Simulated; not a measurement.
F⁻ beside CH₂F₂: relaxation of the pair.

Input (in.yaml):

```yaml
crystal:
  periodic: [false, false, false]
  atoms:
    - {symbol: F, position_ang: [-0.903689, 1.102021, -1.852124]}
    - {symbol: F, position_ang: [-0.039694, -1.550477, 0.348547]}
    - {symbol: C, position_ang: [0.117354, -0.157244, 0.341225]}
    - {symbol: F, position_ang: [1.481049, 0.074148, 0.571310]}
    - {symbol: H, position_ang: [-0.239260, 0.313519, -0.653832]}
    - {symbol: H, position_ang: [-0.415860, 0.218034, 1.244874]}
basis:
  gaussian: {orbitals: def2-TZVPD}
total_charge: -1
hamiltonian: {xc: pbe0, dispersion: d4}
relax: {f_tol: 0.005, max_steps: 200}
```

Command:

```bash
dft run in.yaml --threads 4 --pin off --events-out ev --progress --plain --max-ram 9574MiB
```

What the program printed:

```
Functional definition: PBE0
  name "PBE0"
  cite "Adamo & Barone, J. Chem. Phys. 110, 6158 (1999) doi:10.1063/1.478522"
  cite "Perdew, Burke & Ernzerhof, Phys. Rev. Lett. 77, 3865 (1996) doi:10.1103/PhysRevLett.77.3865"
  parent pbe
  parameter a = 0.25
  parameter kappa = 0.804
  parameter beta = 0.06672455060314922
  exchange = (1 - a)*pbe_x(kappa = kappa, mu = beta*pi^2/3) + a*exact_x
  correlation = pbe_c(beta = beta)
867 factors; their error is unknown
mean field evaluation 1: about -9214.4122 eV, gradient 2.9e1 eV
mean field evaluation 2: about -9211.6544 eV, gradient 5.4e1 eV
mean field evaluation 4: about -9216.0113 eV, gradient 3.5e0 eV
mean field evaluation 8: about -9216.0246 eV, gradient 2.2e-2 eV
mean field evaluation 16: about -9216.0395 eV, gradient 1.9e-5 eV
mean field -9216.03950563 eV, -338.6832049761 hartree, gradient 1.9e-5 eV, S^2 0.000000; 0 other end points of the search recorded, 0 dependent functions left out
the calculation of the forces begins
reference -9216.03954368 eV, -338.6832063744 hartree; 18, 18 occupied and 157, 157 virtual orbitals, 867 factors
relax step   1: F+E_penalty+E_count = -9216.08920134 eV  Δ(F+E_penalty+E_count) = +0.000e0 eV  max|allowed force component| = 7.508e-1 eV/Å  Δτ_max = 0.0000 Å  (27 SCF iters, accepted)
these checks for a lower state are left out or cut short: starts, cluster_reference, orbital_swaps, neighbouring_geometries, increment
867 factors; their error is unknown
mean field -9216.06149777 eV, -338.6840131723 hartree, gradient 8.3e-6 eV, S^2 0.000000; 0 other end points of the search recorded, 0 dependent functions left out
the calculation of the forces begins
reference -9216.06153568 eV, -338.6840145655 hartree; 18, 18 occupied and 157, 157 virtual orbitals, 867 factors
relax step   2: F+E_penalty+E_count = -9216.11139695 eV  Δ(F+E_penalty+E_count) = -2.220e-2 eV  max|allowed force component| = 3.294e-1 eV/Å  Δτ_max = 0.0188 Å  (33 SCF iters, accepted)
these checks for a lower state are left out or cut short: starts, cluster_reference, orbital_swaps, neighbouring_geometries, increment
867 factors; their error is unknown
mean field -9216.06608363 eV, -338.6841816994 hartree, gradient 8.2e-6 eV, S^2 0.000000; 0 other end points of the search recorded, 0 dependent functions left out
the calculation of the forces begins
reference -9216.06612150 eV, -338.6841830913 hartree; 18, 18 occupied and 157, 157 virtual orbitals, 867 factors
relax step   3: F+E_penalty+E_count = -9216.11602987 eV  Δ(F+E_penalty+E_count) = -4.633e-3 eV  max|allowed force component| = 7.893e-2 eV/Å  Δτ_max = 0.0094 Å  (33 SCF iters, accepted)
these checks for a lower state are left out or cut short: starts, cluster_reference, orbital_swaps, neighbouring_geometries, increment
867 factors; their error is unknown
mean field evaluation 32: about -9216.0532 eV, gradient 1.2e0 eV
mean field -9216.06729772 eV, -338.6842263164 hartree, gradient 8.0e-6 eV, S^2 0.000000; 0 other end points of the search recorded, 0 dependent functions left out
the calculation of the forces begins
reference -9216.06733571 eV, -338.6842277126 hartree; 18, 18 occupied and 157, 157 virtual orbitals, 867 factors
relax step   4: F+E_penalty+E_count = -9216.11707790 eV  Δ(F+E_penalty+E_count) = -1.048e-3 eV  max|allowed force component| = 1.366e-1 eV/Å  Δτ_max = 0.0162 Å  (33 SCF iters, accepted)
these checks for a lower state are left out or cut short: starts, cluster_reference, orbital_swaps, neighbouring_geometries, increment
867 factors; their error is unknown
mean field -9216.06759659 eV, -338.6842372998 hartree, gradient 8.1e-6 eV, S^2 0.000000; 0 other end points of the search recorded, 0 dependent functions left out
the calculation of the forces begins
reference -9216.06763462 eV, -338.6842386973 hartree; 18, 18 occupied and 157, 157 virtual orbitals, 867 factors
relax step   5: F+E_penalty+E_count = -9216.11733118 eV  Δ(F+E_penalty+E_count) = -2.533e-4 eV  max|allowed force component| = 1.233e-2 eV/Å  Δτ_max = 0.0041 Å  (34 SCF iters, accepted)
these checks for a lower state are left out or cut short: starts, cluster_reference, orbital_swaps, neighbouring_geometries, increment
867 factors; their error is unknown
mean field -9216.06763864 eV, -338.6842388449 hartree, gradient 8.1e-6 eV, S^2 0.000000; 0 other end points of the search recorded, 0 dependent functions left out
the calculation of the forces begins
reference -9216.06767668 eV, -338.6842402430 hartree; 18, 18 occupied and 157, 157 virtual orbitals, 867 factors
relax step   6: F+E_penalty+E_count = -9216.11734436 eV  Δ(F+E_penalty+E_count) = -1.318e-5 eV  max|allowed force component| = 9.683e-3 eV/Å  Δτ_max = 0.0030 Å  (34 SCF iters, accepted)
these checks for a lower state are left out or cut short: starts, cluster_reference, orbital_swaps, neighbouring_geometries, increment
867 factors; their error is unknown
mean field -9216.06763886 eV, -338.6842388533 hartree, gradient 8.1e-6 eV, S^2 0.000000; 0 other end points of the search recorded, 0 dependent functions left out
the calculation of the forces begins
reference -9216.06767691 eV, -338.6842402514 hartree; 18, 18 occupied and 157, 157 virtual orbitals, 867 factors
relax step   7: F+E_penalty+E_count = -9216.11734763 eV  Δ(F+E_penalty+E_count) = -3.269e-6 eV  max|allowed force component| = 4.321e-4 eV/Å  Δτ_max = 0.0004 Å  (34 SCF iters, accepted)
867 factors; their error is unknown
mean field evaluation 64: about -9216.0676 eV, gradient 4.3e-3 eV
mean field -9216.06763886 eV, -338.6842388533 hartree, gradient 8.1e-6 eV, S^2 0.000000; 1 other end points of the search recorded, 0 dependent functions left out
the calculation of the forces begins
reference -9216.06767691 eV, -338.6842402514 hartree; 18, 18 occupied and 157, 157 virtual orbitals, 867 factors
Total energy: -9216.11738567 eV, -338.6860670148 hartree
Atom 0 at    -0.906585     1.103633    -1.849921 Å, force     0.000061    -0.000041    -0.000080 eV/Å
Atom 1 at    -0.035120    -1.530475     0.347113 Å, force    -0.000120    -0.000132     0.000108 eV/Å
Atom 2 at     0.119786    -0.159214     0.341602 Å, force    -0.000118     0.000162    -0.000432 eV/Å
Atom 3 at     1.462083     0.068238     0.567184 Å, force     0.000105     0.000115     0.000139 eV/Å
Atom 4 at    -0.228295     0.300630    -0.630879 Å, force    -0.000127     0.000057     0.000421 eV/Å
Atom 5 at    -0.411970     0.217188     1.224901 Å, force     0.000200    -0.000161    -0.000155 eV/Å
Dipole moment:     0.541665    -0.677698     1.238176 e Å
```

The run took about 12 s on 4 CPU threads of an Arm Neoverse V1 (shared host).
